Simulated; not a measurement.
According to DFT-r²SCAN with PAW potentials, SrVO3 in the cubic perovskite structure (Pm-3m) relaxes to a = 3.840 Å. Sr has 12 nearest neighbours from 2.72 Å (cuboctahedral); V has 6 nearest neighbours from 1.92 Å (octahedral). Its formation energy from the elements is -3015 meV/atom, with no fitted shifts.

Electronic character: metallic (no gap). The magnetic state found is ferromagnetic. The net moment is 0.20 μB per atom.

An equation-of-state fit gives a bulk modulus of 191 GPa. The relaxed-ion elastic constants in GPa are C11 = 322, C12 = 132, C44 = 126. The elastic constants imply a Debye temperature near 668 K. Bader charges are Sr +1.63, V +2.18, O -1.27 e.

Measured, for comparison: a (Å) 3.842 [temperature not stated; as given in Samuel D. Marks, Lin Lin, Peng Zuo et al., Physical Review Materials (2021), arXiv:2103.05797] against 3.840. The calculation is for a static lattice.

The cell was relaxed with r²SCAN under the symmetry of its start. The final state is ferromagnetic, chosen from 5 collinear starts compared on coarse meshes (ties went to the first, and starts can fall back to one state), not a proven ground state. Other orbital occupations within this spin state were not tried. No Hubbard U is applied. The compound may be a true metal, but semilocal functionals without U, or a wrong spin order, can also close a gap. As this level gives no gap, shear constants depend on the k-mesh and smearing (Fermi–Dirac, 0.1 eV here). The references are the lowest solids computed at this level, not always the standard phases (solids in place of the gases). Spin–orbit coupling is left out wherever it is not named.

Potentials: the later of the program's two PAW sets.
